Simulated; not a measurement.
BiClO in space group P4/nmm (No. 129; Bi on 2c, Cl on 2c, O on 2a) is relaxed with r²SCAN+D4 in a plane-wave PAW code. What lattice parameters of the conventional cell result?

a = 3.889 Å, c = 7.427 Å.

Give the free coordinates with the occupied sites.

In one choice of origin and axes:

```
atom  site  symmetry       x       y       z
----  ----  --------  ------  ------  ------
Bi      2c       4mm  0.5000  0.0000  0.1689
Cl      2c       4mm  0.0000  0.5000  0.3494
O       2a      -4m2  0.0000  0.0000  0.0000
```

Is it a metal or does it have a gap at this level?

A gap of 3.01 eV, indirect.

Measured, for comparison: gap (eV) 3.32 [optical gap; temperature not stated; as given in Zhao Ran, Xinjiang Wang, Yuwei Li et al., npj Computational Materials (2018), arXiv:1808.07618] against 3.01 (2.67 with spin–orbit coupling); HSE06 3.57. The calculation is for a static lattice.

The workflow started from a Materials Project entry (that database holds measured and hypothetical structures alike); the Crystallography Open Database files this formula in space group No. 129, but the cells were not matched. Its standing as an ambient phase is unchecked. The cell was relaxed with r²SCAN+D4 under the symmetry of its start; whether a distortion lowers the energy is not shown. Scalar-relativistic: spin–orbit coupling is off unless named, which matters more the heavier the elements.

Potentials: the later of the program's two PAW sets.
